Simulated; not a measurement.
# PH2+ (triplet): correlated methods under varied settings at scale of all distances = 1.278

Aim: run PH2+ (triplet) at one geometry under a spread of methods and options, and see what each costs and gives.

Computed with an electronic-structure code, Gaussian basis. Level: the settings change from run to run.

10 further runs of the same task are left out: 5 that didn't finish, 5 set aside as unsound or not needed.

## 1. What is computed

The geometry derives from a PBE0/def2-TZVP stationary point (not a proven minimum). All distances are scaled together.

3 atoms, charge 1, spin multiplicity 3.

Atoms are counted from 1 here; the program's logs count them from 0.

No contacts short enough for the rule that draws bonds.

## 2. CCSD(T) on ROHF/cc-pVDZ

in.yaml reads:

```yaml
crystal:
  periodic: [false, false, false]
  atoms:
    - {symbol: P, position_ang: [0.000000, -0.053437, 0.000000]}
    - {symbol: H, position_ang: [0.000000, 0.821054, -1.584360]}
    - {symbol: H, position_ang: [0.000000, 0.821054, 1.584360]}
basis:
  gaussian: {orbitals: cc-pVDZ, fitting: {mean_field: def2-universal-jkfit}}
total_charge: 1
magnetization: {spin_polarized: false, initial_magnetization: 2}
correlation: {method: ccsd_t, electrons: outside_noble_gas}
```

Run with:

```console
$ dft run in.yaml --threads 1 --pin off --events-out ev --progress --plain --max-ram 2393MiB
```

The program printed, shortened:

```text
Functional definition: HF
  name "HF"
  cite "Fock, Z. Phys. 61, 126 (1930) doi:10.1007/BF01340294"
  parent pbe
[...]
164 factors; integrals over basis functions are off by at most 5.4e-1 eV
[...]
mean field -9291.24233067 eV, -341.4468578220 hartree, gradient 3.0e-6 eV, S^2 2.000000; 1 other end points of the search recorded, 0 dependent functions left out
[...]
determinant -9291.24233067 eV, -341.4468578220 hartree, with singles and doubles -9294.52066143 eV, -341.5673342551 hartree
determinant -9287.92967464 eV, -341.3251199582 hartree, with singles and doubles -9291.85559963 eV, -341.4693950403 hartree
5 core orbitals not correlated: weight in the atoms' cores, before any rotation towards them, 1.000 or more for the frozen orbitals, at most 0.000 for the correlated occupied ones
reference -9291.24233067 eV, -341.4468578220 hartree; 4, 2 occupied and 19, 21 virtual orbitals, 164 factors
second order -2.45344664 eV of doubles, -0.05557673 eV of singles
cycle   1  -3.27830673 eV  change    2.4e-5 eV  update   3.9e-4
[...]
cycle   7  -3.27834914 eV  change    5.7e-7 eV  update   1.7e-6
perturbative correction -0.10331762 eV, -0.0037968526 hartree
Total energy: -9294.62399743 eV, -341.5711317833 hartree
```

Run time: 0.45 s. Hardware: 1 thread of Arm Neoverse V1, shared host.

From the report: correlation -3.3817 eV; T1 0.022; largest double amplitude 0.10.

## 3. HF/def2-TZVP

in.yaml reads:

```yaml
crystal:
  periodic: [false, false, false]
  atoms:
    - {symbol: P, position_ang: [0.000000, -0.053437, 0.000000]}
    - {symbol: H, position_ang: [0.000000, 0.821054, -1.584360]}
    - {symbol: H, position_ang: [0.000000, 0.821054, 1.584360]}
basis:
  gaussian: {orbitals: def2-TZVP}
total_charge: 1
magnetization: {spin_polarized: false, initial_magnetization: 2}
hamiltonian: {xc: hf}
output: {orbitals: {seedname: orbitals}}
```

The command is unchanged.

The program printed:

```text
Functional definition: HF
  name "HF"
  cite "Fock, Z. Phys. 61, 126 (1930) doi:10.1007/BF01340294"
  parent pbe
  exchange = exact_x
  correlation = 0
428 factors; their error is unknown
mean field evaluation 1: about -9290.8595 eV, gradient 7.5e0 eV
mean field evaluation 2: about -9291.2663 eV, gradient 2.5e0 eV
mean field evaluation 4: about -9291.3505 eV, gradient 3.3e-1 eV
mean field evaluation 8: about -9291.3985 eV, gradient 3.5e-4 eV
mean field -9291.39854131 eV, -341.4525984569 hartree, gradient 2.1e-5 eV, S^2 2.000000; 0 other end points of the search recorded, 0 dependent functions left out
reference -9291.39854131 eV, -341.4525984569 hartree; 9, 7 occupied and 40, 42 virtual orbitals, 428 factors
Total energy: -9291.39854131 eV, -341.4525984569 hartree
```

Wall time 0.15 s (1 thread of Arm Neoverse V1, shared host).

## 4. CCSDT(Q) on ROHF/def2-SVP

Edit in.yaml of step 3 so:

```diff
@@ -7,6 +7,6 @@
 basis:
-  gaussian: {orbitals: def2-TZVP}
+  gaussian: {orbitals: def2-SVP}
 total_charge: 1
 magnetization: {spin_polarized: false, initial_magnetization: 2}
-hamiltonian: {xc: hf}
-output: {orbitals: {seedname: orbitals}}
+hamiltonian: {pseudopotentials: {relativity: none}}
+correlation: {method: ccsdt_q, electrons: outside_noble_gas, diis_vectors: 2}
```

The command is unchanged.

The program printed, shortened:

```text
Functional definition: HF
  name "HF"
  cite "Fock, Z. Phys. 61, 126 (1930) doi:10.1007/BF01340294"
  parent pbe
[...]
432 factors; integrals over basis functions are off by at most 1.4e-7 eV
[...]
mean field -9288.22140418 eV, -341.3358408210 hartree, gradient 2.2e-6 eV, S^2 2.000000; 1 other end points of the search recorded, 0 dependent functions left out
determinant -9288.22140418 eV, -341.3358408210 hartree, with singles and doubles -9291.45513463 eV, -341.4546782231 hartree
determinant -9284.87572752 eV, -341.2128894717 hartree, with singles and doubles -9288.76049951 eV, -341.3556522089 hartree
5 core orbitals not correlated: weight in the atoms' cores, before any rotation towards them, 1.000 or more for the frozen orbitals, at most 0.000 for the correlated occupied ones
reference -9288.22140418 eV, -341.3358408210 hartree; 4, 2 occupied and 19, 21 virtual orbitals, 432 factors
second order -2.42708314 eV of doubles, -0.05403807 eV of singles
cycle   1  -2.96415170 eV  change   -4.8e-1 eV  update   6.9e-2
[...]
cycle  21  -3.37440500 eV  change   -2.4e-7 eV  update   5.4e-7
perturbative correction -0.00353563 eV, -0.0001299320 hartree
Total energy: -9291.59934480 eV, -341.4599778493 hartree
```

It took 3 s on 1 thread of Arm Neoverse V1, shared host.

From the report: correlation -3.3779 eV; T1 0.023; largest double amplitude 0.12.

## 5. CASSCF(6,6)/cc-pVDZ

in.yaml reads:

```yaml
crystal:
  periodic: [false, false, false]
  atoms:
    - {symbol: P, position_ang: [0.000000, -0.053437, 0.000000]}
    - {symbol: H, position_ang: [0.000000, 0.821054, -1.584360]}
    - {symbol: H, position_ang: [0.000000, 0.821054, 1.584360]}
basis:
  gaussian: {orbitals: cc-pVDZ, point_charges: [{charge: -1.00, position_ang: [3.730, 0.439, -0.118]}]}
total_charge: 1
magnetization: {spin_polarized: false, initial_magnetization: 2}
correlation: {active_space: {window: {electrons: 6, orbitals: 6}, states: [{multiplicity: 3, weights: [1, 0.5, 0.5, 1]}]}}
output: {forces: true}
```

The command is unchanged.

The program printed, shortened:

```text
Functional definition: HF
  name "HF"
  cite "Fock, Z. Phys. 61, 126 (1930) doi:10.1007/BF01340294"
  parent pbe
[...]
495 factors; integrals over basis functions are off by at most 1.5e-7 eV
[...]
mean field -9294.91979236 eV, -341.5820020464 hartree, gradient 2.9e-6 eV, S^2 2.000000; 0 other end points of the search recorded, 0 dependent functions left out
reference -9294.91979236 eV, -341.5820020464 hartree; 9, 7 occupied and 19, 21 virtual orbitals, 495 factors
state -9296.25010589 eV, -341.6308901668 hartree
state -9293.55340682 eV, -341.5317883038 hartree
state -9293.11321718 eV, -341.5156116330 hartree
state -9291.96917661 eV, -341.4735689175 hartree
[...]
Total energy: -9293.85086483 eV, -341.5427196843 hartree
Atom 0 at     0.000000    -0.053437     0.000000 Å, force     0.887254     0.256880    -0.028426 eV/Å
Atom 1 at     0.000000     0.821054    -1.584360 Å, force     0.087529    -0.078936     0.542081 eV/Å
Atom 2 at     0.000000     0.821054     1.584360 Å, force     0.081118    -0.078082    -0.544336 eV/Å
Dipole moment:     0.115539     0.137566    -0.008089 e Å
```

Wall time 0.84 s (1 thread of Arm Neoverse V1, shared host).

From the report: 400 determinants; active occupations (of the averaged states) 1.96, 1.60, 1.27, 0.54, 0.38, 0.25.

## 6. CCSDT(Q)/B/6-31++G**

in.yaml reads:

```yaml
crystal:
  periodic: [false, false, false]
  atoms:
    - {symbol: P, position_ang: [0.000000, -0.053437, 0.000000]}
    - {symbol: H, position_ang: [0.000000, 0.821054, -1.584360]}
    - {symbol: H, position_ang: [0.000000, 0.821054, 1.584360]}
basis:
  gaussian: {orbitals: "6-31++G**"}
total_charge: 1
magnetization: {spin_polarized: true, initial_magnetization: 2}
hamiltonian: {xc: {name: r2SCAN}}
correlation: {method: ccsdt_q_b, electrons: outside_noble_gas}
scf: {lower_state_search: full}
```

Same command.

The program printed, shortened:

```text
Functional definition: r2SCAN
  name "r2SCAN"
  cite "Furness, Kaplan, Ning, Perdew & Sun, J. Phys. Chem. Lett. 11, 8208 (2020) doi:10.1021/acs.jpclett.0c02405"
  cite "Furness, Kaplan, Ning, Perdew & Sun, J. Phys. Chem. Lett. 11, 9248 (2020) doi:10.1021/acs.jpclett.0c03077"
  parent r2scan
[...]
548 factors; integrals over basis functions are off by at most 2.2e-7 eV
[...]
mean field -9306.54078196 eV, -342.0090655371 hartree, gradient 1.8e-6 eV, S^2 2.003851; 2 other end points of the search recorded, 0 dependent functions left out
5 core orbitals not correlated: weight in the atoms' cores, before any rotation towards them, 1.000 or more for the frozen orbitals, at most 0.000 for the correlated occupied ones
reference -9290.47789952 eV, -341.4187654953 hartree; 4, 2 occupied and 26, 28 virtual orbitals, 548 factors
second order -2.42916352 eV of doubles, -0.10926653 eV of singles
cycle   1  -2.93198786 eV  change   -3.9e-1 eV  update   6.5e-2
[...]
cycle  15  -3.30134114 eV  change   -5.6e-8 eV  update   5.5e-7
perturbative correction -0.00333521 eV, -0.0001225666 hartree
Total energy: -9293.78257587 eV, -341.5402101112 hartree
```

It took 6 s on 1 thread of Arm Neoverse V1, shared host.

From the report: ⟨S²⟩ of the determinant 2.004 (pure triplet: 2.00); correlation -3.3047 eV; T1 0.011; largest double amplitude 0.12. The orbitals are Kohn-Sham ones, so correlation energy and T1 don't compare with those on Hartree-Fock orbitals.

## 7. CCSDT/cc-pVDZ

in.yaml reads:

```yaml
crystal:
  periodic: [false, false, false]
  atoms:
    - {symbol: P, position_ang: [0.000000, -0.053437, 0.000000]}
    - {symbol: H, position_ang: [0.000000, 0.821054, -1.584360]}
    - {symbol: H, position_ang: [0.000000, 0.821054, 1.584360]}
basis:
  gaussian: {orbitals: cc-pVDZ}
total_charge: 1
magnetization: {spin_polarized: false, initial_magnetization: 2}
hamiltonian: {xc: {name: r2SCAN}}
correlation: {method: ccsdt, electrons: all}
```

The command is unchanged.

The program printed, shortened:

```text
Functional definition: r2SCAN
  name "r2SCAN"
  cite "Furness, Kaplan, Ning, Perdew & Sun, J. Phys. Chem. Lett. 11, 8208 (2020) doi:10.1021/acs.jpclett.0c02405"
  cite "Furness, Kaplan, Ning, Perdew & Sun, J. Phys. Chem. Lett. 11, 9248 (2020) doi:10.1021/acs.jpclett.0c03077"
  parent r2scan
[...]
495 factors; integrals over basis functions are off by at most 1.5e-7 eV
[...]
mean field -9307.05824631 eV, -342.0280820011 hartree, gradient 2.8e-6 eV, S^2 2.000000; 0 other end points of the search recorded, 0 dependent functions left out
[...]
reference -9291.04559785 eV, -341.4396280242 hartree; 9, 7 occupied and 19, 21 virtual orbitals, 495 factors
second order -2.79619270 eV of doubles, -0.20182536 eV of singles
cycle   1  -3.41578414 eV  change   -4.2e-1 eV  update   6.4e-2
[...]
cycle  15  -3.77748468 eV  change   -5.0e-8 eV  update   5.8e-7
Total energy: -9294.82308254 eV, -341.5784480259 hartree
```

Wall time 6.5 s (1 thread of Arm Neoverse V1, shared host).

From the report: correlation -3.7775 eV; T1 0.010; largest double amplitude 0.12. The orbitals are Kohn-Sham ones, so correlation energy and T1 don't compare with those on Hartree-Fock orbitals.

## 8. All runs side by side

Where basis and cores are those of an earlier FCI/cc-pVDZ run (-9294.6649 eV), and the state is the same kind, the miss against it is given.

| level | correlated | functions | energy (eV) | from FCI (meV) | time |
| --- | --- | --- | --- | --- | --- |
| CCSD(T) on ROHF/cc-pVDZ | outside noble gas | 28 | -9294.6240 | 41.0 | 0.45 s |
| HF/def2-TZVP |  | 49 | -9291.3985 |  | 0.15 s |
| CCSDT(Q) on ROHF/def2-SVP | outside noble gas | 28 | -9291.5993 |  | 3 s |
| CASSCF(6,6)/cc-pVDZ (mean of several states, beside a point charge) |  | 28 | -9293.8509 |  | 0.84 s |
| CCSDT(Q)/B/6-31++G** (on r2SCAN orbitals) | outside noble gas | 35 | -9293.7826 |  | 6 s |
| CCSDT/cc-pVDZ (on r2SCAN orbitals) | all | 28 | -9294.8231 |  | 6.5 s |

## 9. What came out

```
quantity                                      value
    runs                                          6
quickest                       HF/def2-TZVP, 0.15 s
 slowest  CCSDT/cc-pVDZ (on r2SCAN orbitals), 6.5 s
```

What this shows: Total energies in different bases, with other cores or another treatment of relativity can't be set against each other. CCSDT/cc-pVDZ (on r2SCAN orbitals) took 44 times as long as HF/def2-TZVP; the jobs differ in more than the method.
